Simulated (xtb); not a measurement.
xtb input (GFN2-xTB):

```bash
xtb mol.xyz --gfn 2 --sp --chrg -1 --uhf 1
```
mol.xyz:
```
2

O     -0.00000000    -0.00000000    -0.99326010
S      0.00000000     0.00000000     0.49663005
```

Output:

```
-----------------------------------------------------------
     |                   =====================                   |
     |                           x T B                           |
     |                   =====================                   |
     |                         S. Grimme                         |
     |          Mulliken Center for Theoretical Chemistry        |
     |                    University of Bonn                     |
      -----------------------------------------------------------

   xtb is free software: you can redistribute it and/or modify it under
   the terms of the GNU Lesser General Public License as published by
   the Free Software Foundation, either version 3 of the License, or
   (at your option) any later version.

   xtb is distributed in the hope that it will be useful,
   but WITHOUT ANY WARRANTY; without even the implied warranty of
   MERCHANTABILITY or FITNESS FOR A PARTICULAR PURPOSE.  See the
   GNU Lesser General Public License for more details.

   Cite this work as:
   * C. Bannwarth, E. Caldeweyher, S. Ehlert, A. Hansen, P. Pracht,
     J. Seibert, S. Spicher, S. Grimme, WIREs Comput. Mol. Sci., 2020, 11,
     e01493. DOI: 10.1002/wcms.1493

   for GFN2-xTB:
   * C. Bannwarth, S. Ehlert and S. Grimme., J. Chem. Theory Comput., 2019,
     15, 1652-1671. DOI: 10.1021/acs.jctc.8b01176
   for GFN1-xTB:
   * S. Grimme, C. Bannwarth, P. Shushkov, J. Chem. Theory Comput., 2017,
     13, 1989-2009. DOI: 10.1021/acs.jctc.7b00118
   for GFN0-xTB:
   * P. Pracht, E. Caldeweyher, S. Ehlert, S. Grimme, ChemRxiv, 2019, preprint.
     DOI: 10.26434/chemrxiv.8326202.v1
   for GFN-FF:
   * S. Spicher and S. Grimme, Angew. Chem. Int. Ed., 2020, 59, 15665-15673.
     DOI: 10.1002/anie.202004239

   for ALPB and GBSA implicit solvation:
   * S. Ehlert, M. Stahn, S. Spicher, S. Grimme, J. Chem. Theory Comput.,
     2021, 17, 4250-4261. DOI: 10.1021/acs.jctc.1c00471

   for ddCOSMO and CPCM-X implicit solvation:
   * M. Stahn, S. Ehlert, S. Grimme, J. Phys. Chem. A,
     2023, XX, XXXX-XXXX. DOI: 10.1021/acs.jpca.3c04382

   for DFT-D4:
   * E. Caldeweyher, C. Bannwarth and S. Grimme, J. Chem. Phys., 2017,
     147, 034112. DOI: 10.1063/1.4993215
   * E. Caldeweyher, S. Ehlert, A. Hansen, H. Neugebauer, S. Spicher,
     C. Bannwarth and S. Grimme, J. Chem. Phys., 2019, 150, 154122.
     DOI: 10.1063/1.5090222
   * E. Caldeweyher, J.-M. Mewes, S. Ehlert and S. Grimme, Phys. Chem. Chem. Phys.
     2020, 22, 8499-8512. DOI: 10.1039/D0CP00502A

   for sTDA-xTB:
   * S. Grimme and C. Bannwarth, J. Chem. Phys., 2016, 145, 054103.
     DOI: 10.1063/1.4959605

   in the mass-spec context:
   * V. Asgeirsson, C. Bauer and S. Grimme, Chem. Sci., 2017, 8, 4879.
     DOI: 10.1039/c7sc00601b
   * J. Koopman and S. Grimme, ACS Omega 2019, 4, 12, 15120-15133.
     DOI: 10.1021/acsomega.9b02011

   for metadynamics refer to:
   * S. Grimme, J. Chem. Theory Comput., 2019, 155, 2847-2862
     DOI: 10.1021/acs.jctc.9b00143

   for SPH calculations refer to:
   * S. Spicher and S. Grimme, J. Chem. Theory Comput., 2021, 17, 1701-1714
     DOI: 10.1021/acs.jctc.0c01306

   for ONIOM refer to:
   * C. Plett, A. Katbashev, S. Ehlert, S. Grimme, M. Bursch,
     Phys. Chem. Chem. Phys., 2023, 25, 17860-17868. DOI: 10.1039/D3CP02178E

   for DIPRO refer to:
   * J. Kohn, N. Gildemeister, S. Grimme, D. Fazzi, A. Hansen,
     J. Chem. Phys., 2023, just accepted.

   for PTB refer to:
   * S. Grimme, M. Mueller, A. Hansen, J. Chem. Phys., 2023, 158, 124111.
     DOI: 10.1063/5.0137838

   with help from (in alphabetical order)
   P. Atkinson, C. Bannwarth, F. Bohle, G. Brandenburg, E. Caldeweyher
   M. Checinski, S. Dohm, S. Ehlert, S. Ehrlich, I. Gerasimov, C. Hölzer
   A. Katbashev, J. Kohn, J. Koopman, C. Lavigne, S. Lehtola, F. März, M. Müller,
   F. Musil, H. Neugebauer, J. Pisarek, C. Plett, P. Pracht, F. Pultar,
   J. Seibert, P. Shushkov, S. Spicher, M. Stahn, M. Steiner, T. Strunk,
   J. Stückrath, T. Rose, and J. Unsleber

   ID    Z sym.   atoms
    1    8 O      1
    2   16 S      2

           -------------------------------------------------
          |                Calculation Setup                |
           -------------------------------------------------

           -------------------------------------------------
          |                 G F N 2 - x T B                 |
           -------------------------------------------------

        Reference                      10.1021/acs.jctc.8b01176
      * Hamiltonian:
        H0-scaling (s, p, d)           1.850000    2.230000    2.230000
        zeta-weighting                 0.500000
      * Dispersion:
        s8                             2.700000
        a1                             0.520000
        a2                             5.000000
        s9                             5.000000
      * Repulsion:
        kExp                           1.500000    1.000000
        rExp                           1.000000
      * Coulomb:
        alpha                          2.000000
        third order                    shell-resolved
        anisotropic                    true
        a3                             3.000000
        a5                             4.000000
        cn-shift                       1.200000
        cn-exp                         4.000000
        max-rad                        5.000000

          ...................................................
          :                      SETUP                      :
          :.................................................:
          :  # basis functions                  14          :
          :  # atomic orbitals                  13          :
          :  # shells                            5          :
          :  # electrons                        13          :
          :  max. iterations                   250          :
          :  Hamiltonian                  GFN2-xTB          :
          :  restarted?                      false          :
          :  GBSA solvation                  false          :
          :  PC potential                    false          :
          :  electronic temp.          300.0000000     K    :
          :  accuracy                    1.0000000          :
          :  -> integral cutoff          0.2500000E+02      :
          :  -> integral neglect         0.1000000E-07      :
          :  -> SCF convergence          0.1000000E-05 Eh   :
          :  -> wf. convergence          0.1000000E-03 e    :
          :  Broyden damping             0.4000000          :
          :  net charge                         -1          :
          :  unpaired electrons                  1          :
          ...................................................

 iter      E             dE          RMSdq      gap      omega  full diag
   1     -7.4824215 -0.748242E+01  0.689E+00    4.94       0.0  T
   2     -7.4826404 -0.218944E-03  0.405E+00    4.91       1.0  T
   3     -7.4826974 -0.569978E-04  0.604E-01    4.89       1.0  T
   4     -7.4827347 -0.372356E-04  0.232E-01    4.90       1.0  T
   5     -7.4827424 -0.777613E-05  0.894E-02    4.91       1.0  T
   6     -7.4827431 -0.657508E-06  0.358E-02    4.91       2.0  T
   7     -7.4827438 -0.686878E-06  0.329E-03    4.91      21.5  T
   8     -7.4827438 -0.342165E-08  0.114E-03    4.91      61.8  T
   9     -7.4827438 -0.559669E-09  0.131E-05    4.91    5406.0  T
  10     -7.4827438  0.177636E-14  0.748E-06    4.91    9459.2  T

   *** convergence criteria satisfied after 10 iterations ***

         #    Occupation            Energy/Eh            Energy/eV
      -------------------------------------------------------------
         1        2.0000           -0.4619485             -12.5703
         2        2.0000           -0.3894457             -10.5974
         3        2.0000           -0.2419370              -6.5834
         4        2.0000           -0.2287163              -6.2237
         5        2.0000           -0.2287163              -6.2237
         6        1.5000           -0.0857094              -2.3323
         7        1.5000           -0.0857094              -2.3323 (HOMO)
         8                          0.0946301               2.5750 (LUMO)
         9                          0.2327702               6.3340
        10                          0.2327702               6.3340
        11                          0.3326523               9.0519
        12                          0.3326523               9.0519
        13                          0.9852622              26.8103
      -------------------------------------------------------------
                  HL-Gap            0.1803395 Eh            4.9073 eV
             Fermi-level           -0.0406245 Eh           -1.1054 eV

 SCC (total)                   0 d,  0 h,  0 min,  0.006 sec
 SCC setup                      ...        0 min,  0.000 sec (  1.434%)
 Dispersion                     ...        0 min,  0.000 sec (  0.384%)
 classical contributions        ...        0 min,  0.000 sec (  0.194%)
 integral evaluation            ...        0 min,  0.000 sec (  5.299%)
 iterations                     ...        0 min,  0.001 sec ( 21.055%)
 molecular gradient             ...        0 min,  0.004 sec ( 69.383%)
 printout                       ...        0 min,  0.000 sec (  2.043%)

         :::::::::::::::::::::::::::::::::::::::::::::::::::::
         ::                     SUMMARY                     ::
         :::::::::::::::::::::::::::::::::::::::::::::::::::::
         :: total energy              -7.468252025017 Eh    ::
         :: gradient norm              0.086853829272 Eh/a0 ::
         :: HOMO-LUMO gap              4.907287250603 eV    ::
         ::.................................................::
         :: SCC energy                -7.482743776029 Eh    ::
         :: -> isotropic ES            0.170959900668 Eh    ::
         :: -> anisotropic ES         -0.009183882105 Eh    ::
         :: -> anisotropic XC         -0.002121024061 Eh    ::
         :: -> dispersion             -0.000572757432 Eh    ::
         :: repulsion energy           0.014491751012 Eh    ::
         :: add. restraining           0.000000000000 Eh    ::
         :: total charge              -1.000000000000 e     ::
         :::::::::::::::::::::::::::::::::::::::::::::::::::::

           -------------------------------------------------
          |                Property Printout                |
           -------------------------------------------------

    * Orbital Energies and Occupations

         #    Occupation            Energy/Eh            Energy/eV
      -------------------------------------------------------------
         1        2.0000           -0.4619485             -12.5703
         2        2.0000           -0.3894457             -10.5974
         3        2.0000           -0.2419370              -6.5834
         4        2.0000           -0.2287163              -6.2237
         5        2.0000           -0.2287163              -6.2237
         6        1.5000           -0.0857094              -2.3323
         7        1.5000           -0.0857094              -2.3323 (HOMO)
         8                          0.0946301               2.5750 (LUMO)
         9                          0.2327702               6.3340
        10                          0.2327702               6.3340
        11                          0.3326523               9.0519
        12                          0.3326523               9.0519
        13                          0.9852622              26.8103
      -------------------------------------------------------------
                  HL-Gap            0.1803395 Eh            4.9073 eV
             Fermi-level           -0.0406245 Eh           -1.1054 eV

     #   Z          covCN         q      C6AA      α(0)
Note: The following floating-point exceptions are signalling: IEEE_DENORMAL
normal termination of xtb
     1   8 O        0.859    -0.488    23.527     6.503
     2  16 S        0.859    -0.512   161.950    21.525

 Mol. C6AA /au·bohr⁶  :        305.277427
 Mol. C8AA /au·bohr⁸  :      12175.809259
 Mol. α(0) /au        :         28.028243

Wiberg/Mayer (AO) data.
largest (>0.10) Wiberg bond orders for each atom

 ---------------------------------------------------------------------------
     #   Z sym  total        # sym  WBO       # sym  WBO       # sym  WBO
 ---------------------------------------------------------------------------
     1   8 O    1.676 --     2 S    1.676
     2  16 S    1.676 --     1 O    1.676
 ---------------------------------------------------------------------------

Topologies differ in total number of bonds
Writing topology from bond orders to xtbtopo.mol

molecular dipole:
                 x           y           z       tot (Debye)
 q only:        0.000       0.000       0.436
   full:       -0.000       0.000       0.060       0.152
molecular quadrupole (traceless):
                xx          xy          yy          xz          yz          zz
 q only:        1.086       0.000       1.086       0.000       0.000      -2.171
  q+dip:        1.965       0.000       1.965       0.000       0.000      -3.931
   full:        1.780       0.000       1.780       0.000       0.000      -3.561

           -------------------------------------------------
          | TOTAL ENERGY               -7.468252025017 Eh   |
          | GRADIENT NORM               0.086853829272 Eh/α |
          | HOMO-LUMO GAP               4.907287250603 eV   |
           -------------------------------------------------

------------------------------------------------------------------------
------------------------------------------------------------------------
 total:
 SCF:
```
